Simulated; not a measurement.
Task: CdTe (zinc blende, F-43m) is relaxed with LDA (plane waves, PAW). What lattice parameters of the conventional cell result?

Result: a = 6.409 Å.

Task: Is it a metal or does it have a gap at this level?

Result: A gap of 0.61 eV, direct.

Measured, for comparison: gap (eV) 1.63 [direct; static lattice; as given in Anna Miglio, Véronique Brousseau-Couture, Emile Godbout et al., npj Computational Materials (2020), arXiv:2011.12765] against 0.61 (no spin–orbit coupling); a (Å) 6.480 [room temperature; as given in M J Lucero, T M Henderson, G E Scuseria, Journal of Physics Condensed Matter (2012), arXiv:1111.4515] against 6.409. The calculation is for a static lattice.

The cell was relaxed with LDA under the symmetry of its start; of distortions, only those at the zone centre were tested. Scalar-relativistic: spin–orbit coupling is off unless named, which matters more the heavier the elements.

Potentials: the later of the program's two PAW sets.
